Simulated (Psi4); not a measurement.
**C3H2N2 (malononitrile): PBE/cc-pVDZ**

What is the energy change on altering one bond length of C3H2N2 (malononitrile) at PBE/cc-pVDZ? 

The calculation is run with Psi4 1.11.

**What was measured.**

From NIST CCCBDB, for the gas: dipole moment 3.73 D.

The runs below are set against these values where they give the same quantity.

### 1 The structure to begin with

The species is C3H2N2 (7 atoms), meant as a singlet with charge 0. As SMILES, `N#CCC#N`. Geometry: relaxed at PBE0-D4/def2-TZVP.

Bond lengths: N1–C2 1.147 Å, C2–C3 1.458 Å, C3–C4 1.458 Å, C4–N5 1.147 Å, C3–H6 1.094 Å, C3–H7 1.094 Å. Angles: N1–C2–C3 178.6°, C2–C3–C4 112.8°, C3–C4–N5 178.6°, C2–C3–H6 109.1°, C2–C3–H7 109.1°, C4–C3–H6 109.1°, C4–C3–H7 109.1°, H6–C3–H7 107.4°.

### 2 Energy and forces at PBE/cc-pVDZ

Input file input.json:

```json
{
  "schema_name": "qcschema_input",
  "schema_version": 1,
  "molecule": {
    "schema_name": "qcschema_molecule",
    "schema_version": 2,
    "symbols": ["N", "C", "C", "C", "N", "H", "H"],
    "geometry": [-1.1067181, -4.19808328, 1.24325082, -0.73916637, -2.08916782, 0.89871595, -0.30725057, 0.60433441, 0.51479919, 1.2247504, 1.13387347, -1.71263989, 2.42699416, 1.60107046, -3.45553429, 0.6313386, 1.38488579, 2.18406987, -2.12996701, 1.56308696, 0.32730056],
    "molecular_charge": 0,
    "molecular_multiplicity": 1,
    "fix_symmetry": "c1",
    "fix_com": true,
    "fix_orientation": true
  },
  "driver": "gradient",
  "model": {
    "method": "pbe",
    "basis": "cc-pVDZ"
  },
  "keywords": {
    "puream": true,
    "e_convergence": 1e-09,
    "d_convergence": 1e-08,
    "scf_type": "pk",
    "dft_radial_points": 99,
    "dft_spherical_points": 590,
    "scf_properties": ["QUADRUPOLE", "DIPOLE", "MAYER_INDICES"]
  }
}
```

Run with:

```
$ psi4 --qcschema input.json -n 1 --memory 2200MB
```

stdout, shortened:

```text
[...]
  Running in c1 symmetry.
[...]
  Nuclear repulsion =  125.494772572845463
[...]
  Multiplicity = 1
[...]
  Nalpha       = 17
  Nbeta        = 17
[...]
    Number of basis functions: 80
[...]
   @RKS iter   1:  -224.41456577101718   -3.26846e-01   9.53773e-03 DIIS/ADIIS
[...]
   @RKS iter  12:  -224.71947737626274   -1.31024e-11   8.65956e-09 DIIS
[...]
    Orbital Energies [Eh]
    ---------------------
    Doubly Occupied:
       1A    -14.019439     2A    -14.019431     3A    -10.008965
       4A     -9.961915     5A     -9.961882     6A     -0.862738
       7A     -0.850289     8A     -0.768766     9A     -0.544461
      10A     -0.497894    11A     -0.473071    12A     -0.338738
      13A     -0.332405    14A     -0.331288    15A     -0.323271
      16A     -0.316605    17A     -0.311105
[...]
  @RKS Final Energy:  -224.71947737626274
   => Energetics <=
    Nuclear Repulsion Energy =            125.4947725728454628
    One-Electron Energy =                -550.7884461054263738
    Two-Electron Energy =                 231.0293638005383912
    DFT Exchange-Correlation Energy =     -30.4551676442202321
    Empirical Dispersion Energy =           0.0000000000000000
    VV10 Nonlocal Energy =                  0.0000000000000000
    Total Energy =                       -224.7194773762627449
[...]
 Multipole Moments:
 ------------------------------------------------------------------------------------
     Multipole            Electronic (a.u.)      Nuclear  (a.u.)        Total (a.u.)
 ------------------------------------------------------------------------------------
 L = 1.  Multiply by 2.5417464519 to convert [e a0] to [Debye]
 Dipole X            :         -9.3139716            8.8133048           -0.5006668
 Dipole Y            :         18.3216963          -17.3368766            0.9848197
 Dipole Z            :         15.6082915          -14.7693624            0.8389291
 Magnitude           :                                                    1.3872055
 L = 2.  Multiply by 1.3450342976 to convert [e a0^2] to [Debye ang]
 Quadrupole XX       :        -89.3274276           67.5859274          -21.7415002
 Quadrupole XY       :        -76.4168396           73.7518270           -2.6650126
[...]
  -Total Gradient:
     Atom            X                  Y                   Z
    ------   -----------------  -----------------  -----------------
       1        0.010077547919     0.058577033979    -0.009370053260
       2       -0.008306739552    -0.050319264451     0.007527391970
       3       -0.002061289216     0.004049593807     0.003453839153
       4        0.028639166012     0.010318999687    -0.041598026726
       5       -0.033376319319    -0.012739749169     0.048410069767
       6       -0.004493457468    -0.004488557650    -0.008920102007
       7        0.009518125046    -0.005392221968     0.000501839485
[...]
```

The result, in JSON:

```text
{
 "driver": "gradient",
 "model": {
  "method": "pbe",
  "basis": "cc-pVDZ"
 },
 "success": true,
 "return_result": [0.010077547919480234, 0.05857703397945224, -0.009370053260159106, -0.00830673955201977, -0.05031926445147483, 0.007527391970149511, -0.0020612892161491064, 0.004049593807302673, 0.003453839152600058, 0.028639166011765083, 0.010318999687117136, -0.04159802672563939, -0.03337631931911156, -0.012739749169457054, 0.048410069767146235, -0.004493457468371334, -0.004488557650486988, -0.00892010200747434, 0.009518125046143355, -0.005392221967650754, 0.0005018394849190776],
 "properties": {
  "calcinfo_nbasis": 80,
  "calcinfo_nmo": 80,
  "calcinfo_nalpha": 17,
  "calcinfo_nbeta": 17,
  "calcinfo_natom": 7,
  "nuclear_repulsion_energy": 125.49477257284546,
  "return_energy": -224.71947737626274,
  "return_gradient": [0.010077547919480234, 0.05857703397945224, -0.009370053260159106, -0.00830673955201977, -0.05031926445147483, 0.007527391970149511, -0.0020612892161491064, 0.004049593807302673, 0.003453839152600058, 0.028639166011765083, 0.010318999687117136, -0.04159802672563939, -0.03337631931911156, -0.012739749169457054, 0.048410069767146235, -0.004493457468371334, -0.004488557650486988, -0.00892010200747434, 0.009518125046143355, -0.005392221967650754, 0.0005018394849190776],
  "scf_one_electron_energy": -550.7884461054264,
  "scf_two_electron_energy": 231.0293638005384,
  "scf_xc_energy": -30.455167644220232,
  "scf_dipole_moment": [-0.5006668274685069, 0.9848197000400027, 0.8389291317304739],
  "scf_total_energy": -224.71947737626274,
  "scf_total_gradient": [0.010077547919480234, 0.05857703397945224, -0.009370053260159106, -0.00830673955201977, -0.05031926445147483, 0.007527391970149511, -0.0020612892161491064, 0.004049593807302673, 0.003453839152600058, 0.028639166011765083, 0.010318999687117136, -0.04159802672563939, -0.03337631931911156, -0.012739749169457054, 0.048410069767146235, -0.004493457468371334, -0.004488557650486988, -0.00892010200747434, 0.009518125046143355, -0.005392221967650754, 0.0005018394849190776],
  "scf_iterations": 12
 }
}
```

Wall time 29 s (1 thread of AMD EPYC 7R43 (Zen 3), shared host); peak memory 1.1 GiB.

### 3 The distorted shape at the same level

Input file job.dat:

```
memory 2200 mb

molecule {
  0 1
  N     -0.991019    -2.361647     1.247282
  C     -0.796519    -1.245657     1.064962
  C     -0.567959     0.179683     0.861802
  C      0.648110     0.600020    -0.906290
  N      1.284310     0.847250    -1.828590
  H     -0.071279     0.592733     1.745142
  H     -1.532499     0.687033     0.762582
  symmetry c1
  no_reorient
  no_com
}

set {
  basis                cc-pVDZ
  reference            rks
  puream               true
  e_convergence        1e-09
  d_convergence        1e-08
  scf_type             pk
  dft_radial_points    99
  dft_spherical_points 590
}

e_tot, wfn = gradient('pbe', return_wfn=True)
```

Run with:

```
$ psi4 -i job.dat -o job.out -n 1
```

job.out, shortened:

```text
[...]
  Running in c1 symmetry.
[...]
  Nuclear repulsion =  113.799789361846280
[...]
  Multiplicity = 1
[...]
  Nalpha       = 17
  Nbeta        = 17
[...]
    Number of basis functions: 80
[...]
   @RKS iter   1:  -224.29927814310261   -6.16222e-01   9.95999e-03 ADIIS/DIIS
[...]
   @RKS iter  14:  -224.62238109659370   -5.45697e-12   3.92757e-09 DIIS
[...]
  @RKS Final Energy:  -224.62238109659370
   => Energetics <=
    Nuclear Repulsion Energy =            113.7997893618462797
    One-Electron Energy =                -527.4758807289200604
    Two-Electron Energy =                 219.3298830547547027
    DFT Exchange-Correlation Energy =     -30.2761727842745962
    Empirical Dispersion Energy =           0.0000000000000000
    VV10 Nonlocal Energy =                  0.0000000000000000
    Total Energy =                       -224.6223810965936991
[...]
 Multipole Moments:
 ------------------------------------------------------------------------------------
     Multipole            Electronic (a.u.)      Nuclear  (a.u.)        Total (a.u.)
 ------------------------------------------------------------------------------------
 L = 1.  Multiply by 2.5417464519 to convert [e a0] to [Debye]
 Dipole X            :          6.5812742           -7.2734595           -0.6921853
 Dipole Y            :         23.6451624          -22.8973145            0.7478480
 Dipole Z            :         -7.5188044            8.6198194            1.1010150
 Magnitude           :                                                    1.5002104
[...]
  -Total Gradient:
     Atom            X                  Y                   Z
    ------   -----------------  -----------------  -----------------
       1        0.012549059925     0.067895144436    -0.012152658719
       2       -0.021805770742    -0.079590983682     0.024795162261
       3       -0.018031609785     0.013394145663     0.028098060551
       4        0.083768347107     0.029756155567    -0.121713442673
       5       -0.042170774971    -0.015983369970     0.061174953234
       6       -0.017034967431    -0.007101321231     0.003249884239
       7        0.002730356587    -0.008376352135     0.016540529189
[...]
```

It took 30 s on 1 thread of AMD EPYC 7R43 (Zen 3), shared host; peak memory 1.1 GiB.

### 4 What came out

At PBE/cc-pVDZ:

| quantity | value |
| --- | --- |
| first shape: total energy | -224.71948 Eh |
| first shape: dipole moment | 3.53 D |
| first shape: HOMO energy | -8.47 eV |
| first shape: LUMO energy | -1.22 eV |
| first shape: HOMO–LUMO gap | 7.24 eV |
| first shape: largest force on an atom | 3.094 eV/Å |
| distorted shape: total energy | -224.62238 Eh |
| distorted shape: dipole moment | 3.81 D |
| distorted shape: HOMO energy | -8.48 eV |
| distorted shape: LUMO energy | -4.78 eV |
| distorted shape: HOMO–LUMO gap | 3.69 eV |
| distorted shape: largest force on an atom | 7.750 eV/Å |
| energy change with the C3–C4 bond stretched from 1.458 to 2.187 Å | 2.642 eV |

**Reading.** With the C3–C4 bond stretched from 1.458 to 2.187 Å the energy rises by 2.64 eV (255 kJ/mol). The first shape isn't relaxed at this level, so the change isn't measured from a minimum. A restricted reference can't describe the breaking bond well at this length. The largest force (first shape) is 3.09 eV/Å: the shape isn't a stationary point for this species at this level. The measured dipole moment is 3.73 D (NIST CCCBDB); the computed value is 0.20 D (5 %) too low.
